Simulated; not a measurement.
For bcc K, BLYP (plane waves, PAW) gives:

```
Item                        Value
-------------------  ------------
lattice parameter a       5.328 Å
bulk modulus B0          3.16 GPa
cohesive energy      0.54 eV/atom
```

Problem. What does HSE06 (plane waves, PAW) give for the same quantities?

Solution. 
- lattice constant a: 5.331 Å (grows by 0.1 %)
- bulk modulus: 3.47 GPa (grows by 9.8 %)
- cohesive energy: 0.84 eV/atom (increases by 0.30 eV/atom)

For comparison: lattice constant a 5.212 Å (measured, low-temperature or extrapolated to 0 K; zero-point anharmonic expansion removed; as tabulated in Csonka et al. (2009), arXiv:0903.4037); bulk modulus 3.75 GPa (measured, corrected for temperature and zero-point phonon effects; as tabulated in Levämäki et al. (2014), arXiv:1402.3671); cohesive energy 0.94 ± 0.008 eV/atom (measured, from 0 K enthalpies of formation; zero-point vibration energy (9/8 kB θD) added; as tabulated in Csonka et al. (2009), arXiv:0903.4037).

Changes are worked out from the printed values.

Unless a cell is named, each level is at its own relaxed cell (BLYP 75.64, HSE06 75.75 Å³/atom).

The program's density-functional and Hartree–Fock values are scalar-relativistic unless marked +SOC, with PAW data made under PBE.
